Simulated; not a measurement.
**BHO (singlet): from Hartree-Fock to the top rungs at distance B1–O2 = 1.677 Å, cc-pVDZ**

How much of the correlation energy of BHO (singlet) does each wave-function method recover here?

Computed with an electronic-structure code, Gaussian basis. Level: cc-pVDZ, core rule «outside noble gas», up to 2 orbitals frozen.

Plan: UHF; CCSD(T) on RHF; CCSD(T) on UHF; BCCD(T) on RHF; CISD; CCSDT(Q) on RHF; CCSDT(Q) on UHF; CASSCF and MRCISD+Q, 2 electrons in 2 orbitals; CASSCF and NEVPT2, 2 electrons in 2 orbitals; CASSCF and MRCISD+Q, 10 electrons in 9 orbitals; CASSCF and NEVPT2, 10 electrons in 9 orbitals.

33 further runs of the same task are left out: 6 for a known fault of the program, 18 that didn't finish, 9 set aside as unsound or not needed.

## Step 1: The system

The geometry derives from a PBE0/def2-TZVP stationary point (not a proven minimum). One bond is set to the value named and the two fragments are kept rigid.

3 atoms, charge 0, spin multiplicity 1.

Atoms are counted from 1 here; the program's logs count them from 0.

Bond lengths: B1–O2 1.677 Å, B1–H3 1.173 Å. Angles: O2–B1–H3 180.0°.

In the tables R marks a restricted determinant and U an unrestricted one; 'pair' is the active space of 2 electrons in 2 orbitals; 'valence' is the active space of 10 electrons in 9 orbitals; energies count from the table's Hartree-Fock row.

## Step 2: UHF

The input, in.yaml:

```yaml
crystal:
  periodic: [false, false, false]
  atoms:
    - {symbol: B, position_ang: [0.000000, 0.000000, 0.168098]}
    - {symbol: O, position_ang: [0.000000, 0.000000, -1.508902]}
    - {symbol: H, position_ang: [0.000000, 0.000000, 1.340805]}
basis:
  gaussian: {orbitals: cc-pVDZ}
magnetization: {spin_polarized: true, initial_magnetization: 0}
hamiltonian: {xc: hf}
output: {orbitals: {seedname: orbitals}}
```

Launch:

```console
dft run in.yaml --threads 1 --pin off --events-out ev --progress --plain --max-ram 2393MiB
```

What it wrote:

```text
Functional definition: HF
  name "HF"
  cite "Fock, Z. Phys. 61, 126 (1930) doi:10.1007/BF01340294"
  parent pbe
  exchange = exact_x
  correlation = 0
304 factors; integrals over basis functions are off by at most 7.2e-4 eV
mean field evaluation 1: about -2713.7491 eV, gradient 3.5e1 eV
mean field evaluation 2: about -2713.7494 eV, gradient 3.5e1 eV
mean field evaluation 4: about -2720.5212 eV, gradient 3.0e0 eV
mean field evaluation 8: about -2720.6457 eV, gradient 2.7e-1 eV
mean field evaluation 16: about -2720.6485 eV, gradient 1.2e0 eV
mean field evaluation 32: about -2721.0571 eV, gradient 7.9e-3 eV
mean field evaluation 64: about -2720.6484 eV, gradient 1.7e-5 eV
mean field evaluation 96: about -2719.7154 eV, gradient 3.9e-1 eV
mean field evaluation 128: about -2715.8694 eV, gradient 1.4e1 eV
mean field -2721.05713148 eV, -99.9970051830 hartree, gradient 2.8e-5 eV, S^2 0.831210; 4 other end points of the search recorded, 0 dependent functions left out
reference -2721.05713148 eV, -99.9970051830 hartree; 7, 7 occupied and 26, 26 virtual orbitals, 304 factors
Total energy: -2721.05713148 eV, -99.9970051830 hartree
```

It took 0.52 s on 1 thread of Intel Xeon Platinum 8259CL at 2.50GHz, shared host.

From the report: ⟨S²⟩ of the determinant 0.831 (pure singlet: 0.00). The determinant is far from a pure spin state, so its energy mixes those of several spin states (harmless only where they are near-degenerate, as at dissociation).

The unrestricted solution breaks the spin symmetry, so the restricted determinant is unstable here.

## Step 3: CCSD(T) on RHF

Edit in.yaml of step 2 so:

```diff
@@ -8,4 +8,3 @@
   gaussian: {orbitals: cc-pVDZ}
-magnetization: {spin_polarized: true, initial_magnetization: 0}
-hamiltonian: {xc: hf}
-output: {orbitals: {seedname: orbitals}}
+magnetization: {spin_polarized: false}
+correlation: {method: ccsd_t, electrons: outside_noble_gas}
```

Launched as before.

What it wrote (excerpt; [...] marks lines left out):

```text
Functional definition: HF
  name "HF"
  cite "Fock, Z. Phys. 61, 126 (1930) doi:10.1007/BF01340294"
  parent pbe
[...]
304 factors; integrals over basis functions are off by at most 7.2e-4 eV
[...]
mean field -2720.64843656 eV, -99.9819859217 hartree, gradient 2.3e-6 eV, S^2 0.000000; 0 other end points of the search recorded, 0 dependent functions left out; unrestricted orbitals would lower it
2 core orbitals not correlated: weight in the atoms' cores, before any rotation towards them, 1.000 or more for the frozen orbitals, at most 0.000 for the correlated occupied ones
reference -2720.64843656 eV, -99.9819859217 hartree; 5, 5 occupied and 26, 26 virtual orbitals, 304 factors
second order -8.35352512 eV of doubles, -0.00000000 eV of singles
cycle   1  -7.42430251 eV  change    9.3e-1 eV  update   2.5e-1
[...]
cycle  11  -8.45309238 eV  change    7.7e-6 eV  update   8.9e-6
perturbative correction -0.59677743 eV, -0.0219311661 hartree
Total energy: -2729.69830637 eV, -100.3145625031 hartree
```

Wall time 0.57 s (1 thread of Intel Xeon Platinum 8259CL at 2.50GHz, shared host).

From the report: correlation -9.0499 eV; T1 0.071; largest double amplitude 0.10.

## Step 4: CCSD(T) on UHF

Edit in.yaml of step 3 so:

```diff
@@ -8,3 +8,3 @@
   gaussian: {orbitals: cc-pVDZ}
-magnetization: {spin_polarized: false}
+magnetization: {spin_polarized: true, initial_magnetization: 0}
 correlation: {method: ccsd_t, electrons: outside_noble_gas}
```

The command is unchanged.

What it wrote (excerpt; [...] marks lines left out):

```text
Functional definition: HF
  name "HF"
  cite "Fock, Z. Phys. 61, 126 (1930) doi:10.1007/BF01340294"
  parent pbe
[...]
304 factors; integrals over basis functions are off by at most 7.2e-4 eV
[...]
mean field -2721.05713148 eV, -99.9970051830 hartree, gradient 7.9e-6 eV, S^2 0.831209; 14 other end points of the search recorded, 0 dependent functions left out
determinant -2721.05713148 eV, -99.9970051830 hartree, with singles and doubles -2728.99006259 eV, -100.2885350244 hartree
determinant -2720.64843656 eV, -99.9819859217 hartree, with singles and doubles -2729.10238076 eV, -100.2926626409 hartree
determinant -2719.72225776 eV, -99.9479494786 hartree, with singles and doubles -2725.94481546 eV, -100.1766242566 hartree
determinant -2717.25157125 eV, -99.8571534241 hartree, with singles and doubles -2723.93310984 eV, -100.1026954385 hartree
determinant -2721.05713148 eV, -99.9970051830 hartree, with singles and doubles -2729.10751191 eV, -100.2928512072 hartree
determinant -2720.64843656 eV, -99.9819859217 hartree, with singles and doubles -2729.10153169 eV, -100.2926314380 hartree
2 core orbitals not correlated: weight in the atoms' cores, before any rotation towards them, 1.000 or more for the frozen orbitals, at most 0.000 for the correlated occupied ones
reference -2721.05713148 eV, -99.9970051830 hartree; 5, 5 occupied and 26, 26 virtual orbitals, 304 factors
second order -6.19813618 eV of doubles, -0.00000000 eV of singles
cycle   1  -8.05038183 eV  change   -1.4e-6 eV  update   2.1e-6
perturbative correction -0.42224720 eV, -0.0155172984 hartree
WARN: the results are in doubt because among natural orbitals full CI differs from the method by -0.171 eV
Total energy: -2729.52976051 eV, -100.3083685570 hartree
In doubt: among natural orbitals full CI differs from the method by -0.171 eV
```

Run time: 4.1 s. Hardware: 1 thread of Intel Xeon Platinum 8259CL at 2.50GHz, shared host.

From the report: ⟨S²⟩ of the determinant 0.831 (pure singlet: 0.00); correlation -8.4726 eV; T1 0.154; largest double amplitude 0.18. The determinant is far from a pure spin state, so its energy mixes those of several spin states (harmless only where they are near-degenerate, as at dissociation). The program marks this result as in doubt; its last lines say why.

## Step 5: BCCD(T) on RHF

Edit in.yaml of step 4 so:

```diff
@@ -8,3 +8,3 @@
   gaussian: {orbitals: cc-pVDZ}
-magnetization: {spin_polarized: true, initial_magnetization: 0}
-correlation: {method: ccsd_t, electrons: outside_noble_gas}
+magnetization: {spin_polarized: false}
+correlation: {method: bccd_t, electrons: outside_noble_gas}
```

The command is unchanged.

What it wrote (excerpt; [...] marks lines left out):

```text
Functional definition: HF
  name "HF"
  cite "Fock, Z. Phys. 61, 126 (1930) doi:10.1007/BF01340294"
  parent pbe
[...]
304 factors; integrals over basis functions are off by at most 7.2e-4 eV
[...]
mean field -2720.64843656 eV, -99.9819859217 hartree, gradient 2.3e-6 eV, S^2 0.000000; 0 other end points of the search recorded, 0 dependent functions left out; unrestricted orbitals would lower it
2 core orbitals not correlated: weight in the atoms' cores, before any rotation towards them, 1.000 or more for the frozen orbitals, at most 0.000 for the correlated occupied ones
reference -2720.64843656 eV, -99.9819859217 hartree; 5, 5 occupied and 26, 26 virtual orbitals, 304 factors
second order -8.35352512 eV of doubles, -0.00000000 eV of singles
cycle   1  -7.09659581 eV  change     1.3e0 eV  update   2.5e-1
[...]
cycle  13  -8.26490221 eV  change   -9.4e-6 eV  update   2.2e-6
perturbative correction -0.78951770 eV, -0.0290142402 hartree
Total energy: -2729.70285647 eV, -100.3147297161 hartree
```

Run time: 0.6 s. Hardware: 1 thread of Intel Xeon Platinum 8259CL at 2.50GHz, shared host.

From the report: correlation -9.0544 eV; largest double amplitude 0.09.

## Step 6: CISD

Edit in.yaml of step 5 so:

```diff
@@ -8,3 +8,2 @@
   gaussian: {orbitals: cc-pVDZ}
-magnetization: {spin_polarized: false}
-correlation: {method: bccd_t, electrons: outside_noble_gas}
+correlation: {active_space: {ras: {orbitals: [5, 0, 26], electrons: 10, max_holes: 2, max_particles: 2}, fixed_orbitals: true}}
```

The command is unchanged.

What it wrote:

```text
Functional definition: HF
  name "HF"
  cite "Fock, Z. Phys. 61, 126 (1930) doi:10.1007/BF01340294"
  parent pbe
  exchange = exact_x
  correlation = 0
304 factors; integrals over basis functions are off by at most 7.2e-4 eV
mean field evaluation 1: about -2713.7491 eV, gradient 5.0e1 eV
mean field evaluation 2: about -2713.7494 eV, gradient 5.0e1 eV
mean field evaluation 4: about -2720.5212 eV, gradient 4.2e0 eV
mean field evaluation 8: about -2720.6457 eV, gradient 3.8e-1 eV
mean field -2720.64843656 eV, -99.9819859217 hartree, gradient 2.3e-6 eV, S^2 0.000000; 0 other end points of the search recorded, 0 dependent functions left out
reference -2720.64843656 eV, -99.9819859217 hartree; 7, 7 occupied and 26, 26 virtual orbitals, 304 factors
state -2728.36471792 eV, -100.2655540314 hartree
Total energy: -2728.36471792 eV, -100.2655540314 hartree
```

Wall time 0.93 s (1 thread of Intel Xeon Platinum 8259CL at 2.50GHz, shared host).

From the report: 6,483 determinants.

## Step 7: CCSDT(Q) on RHF

Edit in.yaml of step 6 so:

```diff
@@ -8,2 +8,3 @@
   gaussian: {orbitals: cc-pVDZ}
-correlation: {active_space: {ras: {orbitals: [5, 0, 26], electrons: 10, max_holes: 2, max_particles: 2}, fixed_orbitals: true}}
+magnetization: {spin_polarized: false}
+correlation: {method: ccsdt_q, electrons: outside_noble_gas}
```

The command is unchanged.

What it wrote (excerpt; [...] marks lines left out):

```text
Functional definition: HF
  name "HF"
  cite "Fock, Z. Phys. 61, 126 (1930) doi:10.1007/BF01340294"
  parent pbe
[...]
543 factors; integrals over basis functions are off by at most 1.9e-7 eV
[...]
mean field -2720.64846917 eV, -99.9819871202 hartree, gradient 2.3e-6 eV, S^2 0.000000; 0 other end points of the search recorded, 0 dependent functions left out; unrestricted orbitals would lower it
2 core orbitals not correlated: weight in the atoms' cores, before any rotation towards them, 1.000 or more for the frozen orbitals, at most 0.000 for the correlated occupied ones
reference -2720.64846917 eV, -99.9819871202 hartree; 5, 5 occupied and 26, 26 virtual orbitals, 543 factors
second order -8.35355296 eV of doubles, -0.00000000 eV of singles
cycle   1  -7.42429923 eV  change    9.3e-1 eV  update   2.7e-1
[...]
cycle  19  -9.08651121 eV  change    4.0e-7 eV  update   2.9e-7
perturbative correction -0.13866617 eV, -0.0050958877 hartree
Total energy: -2729.87364655 eV, -100.3210061359 hartree
```

It took 3 s on 1 thread of Intel Xeon Platinum 8259CL at 2.50GHz, shared host.

From the report: correlation -9.2252 eV; T1 0.074; largest double amplitude 0.14.

## Step 8: CCSDT(Q) on UHF

Edit in.yaml of step 7 so:

```diff
@@ -8,3 +8,3 @@
   gaussian: {orbitals: cc-pVDZ}
-magnetization: {spin_polarized: false}
+magnetization: {spin_polarized: true, initial_magnetization: 0}
 correlation: {method: ccsdt_q, electrons: outside_noble_gas}
```

Launched as before.

What it wrote (excerpt; [...] marks lines left out):

```text
Functional definition: HF
  name "HF"
  cite "Fock, Z. Phys. 61, 126 (1930) doi:10.1007/BF01340294"
  parent pbe
[...]
543 factors; integrals over basis functions are off by at most 1.9e-7 eV
[...]
mean field -2721.05716348 eV, -99.9970063589 hartree, gradient 7.2e-6 eV, S^2 0.831207; 14 other end points of the search recorded, 0 dependent functions left out
determinant -2721.05716348 eV, -99.9970063589 hartree, with singles and doubles -2728.99009321 eV, -100.2885361497 hartree
determinant -2720.64846917 eV, -99.9819871202 hartree, with singles and doubles -2729.10241064 eV, -100.2926637389 hartree
determinant -2719.72228638 eV, -99.9479505303 hartree, with singles and doubles -2725.94484508 eV, -100.1766253448 hartree
determinant -2717.25158529 eV, -99.8571539401 hartree, with singles and doubles -2723.93312709 eV, -100.1026960723 hartree
determinant -2721.05716348 eV, -99.9970063589 hartree, with singles and doubles -2729.10754574 eV, -100.2928524505 hartree
determinant -2720.64846917 eV, -99.9819871202 hartree, with singles and doubles -2729.10156119 eV, -100.2926325223 hartree
2 core orbitals not correlated: weight in the atoms' cores, before any rotation towards them, 1.000 or more for the frozen orbitals, at most 0.000 for the correlated occupied ones
reference -2721.05716348 eV, -99.9970063589 hartree; 5, 5 occupied and 26, 26 virtual orbitals, 543 factors
second order -6.19815940 eV of doubles, -0.00000000 eV of singles
cycle   1  -6.48191930 eV  change   -2.8e-1 eV  update   1.5e-1
[...]
cycle  29  -8.68406728 eV  change   -6.7e-7 eV  update   3.3e-7
perturbative correction -0.19467967 eV, -0.0071543461 hartree
Total energy: -2729.93591043 eV, -100.3232942914 hartree
```

Wall time 17 s (1 thread of Intel Xeon Platinum 8259CL at 2.50GHz, shared host).

From the report: ⟨S²⟩ of the determinant 0.831 (pure singlet: 0.00); correlation -8.8787 eV; T1 0.178; largest double amplitude 0.25. The determinant is far from a pure spin state, so its energy mixes those of several spin states (harmless only where they are near-degenerate, as at dissociation).

[end of part 1 of 2]
